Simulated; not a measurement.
# BSiH (singlet): trial inputs and their diagnosis at distance Si1–B2 = 2.078 Å

2 inputs are run for BSiH (singlet) as typed; the log has to tell whether the result can be used and what must change.

Method: the settings change from run to run; program: unnamed code, Gaussian basis.

26 further runs of the same task are left out: 2 for a known fault of the program, 17 that didn't finish, 7 set aside as unsound or not needed.

## (1) The system

The geometry derives from a PBE0/def2-TZVP stationary point (not a proven minimum). One bond is set to the value named and the two fragments are kept rigid.

3 atoms, charge 0, spin multiplicity 1.

Atoms are counted from 1 here; the program's logs count them from 0.

Bond lengths: Si1–B2 2.078 Å, B2–H3 1.186 Å. Angles: Si1–B2–H3 180.0°.

## (2) Attempt 1

in.yaml

```yaml
crystal:
  periodic: [false, false, false]
  atoms:
    - {symbol: Si, position_ang: [0.000000, 0.000000, 1.780655]}
    - {symbol: B, position_ang: [0.000000, 0.000000, -0.297345]}
    - {symbol: H, position_ang: [0.000000, 0.000000, -1.483311]}
basis:
  gaussian: {orbitals: 6-31G}
magnetization: {spin_polarized: false}
correlation: {method: ccsdt_q, electrons: valence}
scf: {lower_state_search: full}
scf: {max_iter: 3}
```

On the command line:

```console
> dft run in.yaml --threads 1 --pin off --events-out ev --progress --plain --max-ram 2393MiB
```

The log of the run:

```text
Error: YAML parse error: error: line 12 column 1: duplicate mapping key: scf, set DuplicateKeyPolicy in Options if acceptable
  --> <input>:12:1
   |
10 | correlation: {method: ccsdt_q, electrons: valence}
11 | scf: {lower_state_search: full}
12 | scf: {max_iter: 3}
   | ^ duplicate mapping key: scf, set DuplicateKeyPolicy in Options if acceptable
```

Wall time 0.03 s (1 thread of Arm Neoverse V2, shared host).

What is wrong: The run ended at the input check. It says: «line 12 column 1: duplicate mapping key: scf, set DuplicateKeyPolicy in Options if acceptable» A key or section stands twice in the input, which the reader refuses. Fix: merge the two into one block.

## (3) Attempt 2

in.yaml

```yaml
crystal:
  periodic: [false, false, false]
  atoms:
    - {symbol: Si, position_ang: [0.000000, 0.000000, 1.780655]}
    - {symbol: B, position_ang: [0.000000, 0.000000, -0.297345]}
    - {symbol: H, position_ang: [0.000000, 0.000000, -1.483311]}
basis:
  gaussian: {orbitals: 6-31G}
magnetization: {spin_polarized: false, initial_magnetization: 6}
hamiltonian: {xc: {name: PBE}}
correlation: {method: ccsdt, electrons: outside_noble_gas}
```

The command is unchanged.

The log of the run:

```text
Functional definition: PBE
  name "PBE"
  cite "Perdew, Burke & Ernzerhof, Phys. Rev. Lett. 77, 3865 (1996) doi:10.1103/PhysRevLett.77.3865"
  parent pbe
  parameter kappa = 0.804
  parameter beta = 0.06672455060314922
  exchange = pbe_x(kappa = kappa, mu = beta*pi^2/3)
  correlation = pbe_c(beta = beta)
496 factors; integrals over basis functions are off by at most 8.0e-8 eV
mean field evaluation 1: about -8548.8613 eV, gradient 1.1e1 eV
mean field evaluation 2: about -8548.8589 eV, gradient 1.1e1 eV
mean field evaluation 4: about -8548.3883 eV, gradient 1.0e1 eV
mean field evaluation 8: about -8549.7059 eV, gradient 4.9e-1 eV
mean field evaluation 16: about -8549.7088 eV, gradient 1.4e-6 eV
mean field -8549.70884306 eV, -314.1960047816 hartree, gradient 1.5e-6 eV, S^2 12.000000; 1 other end points of the search recorded, 0 dependent functions left out
mean field evaluation 32: about -8536.6254 eV, gradient 2.0e0 eV
mean field evaluation 64: about -8536.7320 eV, gradient 1.8e-1 eV
6 core orbitals not correlated: weight in the atoms' cores, before any rotation towards them, 1.000 or more for the frozen orbitals, at most 0.000 for the correlated occupied ones
reference -8536.33311993 eV, -313.7044560230 hartree; 7, 1 occupied and 11, 17 virtual orbitals, 496 factors
second order -1.21324744 eV of doubles, -0.17790651 eV of singles
cycle   1  -1.61241283 eV  change   -4.2e-1 eV  update   6.8e-2
cycle   2  -1.93685393 eV  change   -3.2e-1 eV  update   3.7e-2
cycle   3  -1.99789463 eV  change   -6.1e-2 eV  update   1.4e-2
cycle   4  -2.01421013 eV  change   -1.6e-2 eV  update   5.0e-3
cycle   5  -2.00478465 eV  change    9.4e-3 eV  update   2.8e-3
cycle   6  -2.01139631 eV  change   -6.6e-3 eV  update   1.9e-3
cycle   7  -2.01121598 eV  change    1.8e-4 eV  update   1.2e-3
cycle   8  -2.01093955 eV  change    2.8e-4 eV  update   6.0e-4
cycle   9  -2.01206212 eV  change   -1.1e-3 eV  update   2.9e-4
cycle  10  -2.01154337 eV  change    5.2e-4 eV  update   1.3e-4
cycle  11  -2.01158064 eV  change   -3.7e-5 eV  update   5.5e-5
cycle  12  -2.01158620 eV  change   -5.6e-6 eV  update   2.2e-5
cycle  13  -2.01158204 eV  change    4.2e-6 eV  update   7.1e-6
cycle  14  -2.01158363 eV  change   -1.6e-6 eV  update   2.8e-6
cycle  15  -2.01158657 eV  change   -2.9e-6 eV  update   1.2e-6
cycle  16  -2.01158661 eV  change   -3.7e-8 eV  update   5.9e-7
cycle  17  -2.01158667 eV  change   -6.0e-8 eV  update   2.0e-7
WARN: these amplitudes may be one of several solutions (largest doubles amplitude 0.09, level shift 3.33 eV)
Total energy: -8538.34470660 eV, -313.7783804695 hartree
```

It took 2.5 s on 1 thread of Arm Neoverse V2, shared host.

Diagnosis: The run converged, which proves nothing about the input. Far too many unpaired electrons are asked for. Its energy belongs to the state of multiplicity 7, not to the singlet that was meant. Cure: set initial_magnetization to that of the wanted state.

## (4) How the runs ended

| attempt | level | ended | cause | time |
| --- | --- | --- | --- | --- |
| 1 | CCSDT(Q) on RHF/6-31G | refused | a key or section stands twice in the input, which the reader refuses | 0.03 s |
| 2 | CCSDT/6-31G | converged | far too many unpaired electrons are asked for | 2.5 s |

1 refused, 1 converged. The input that converges on a wrong geometry or spin is the dangerous one: no error points at it, so geometry and ⟨S²⟩ have to be checked.
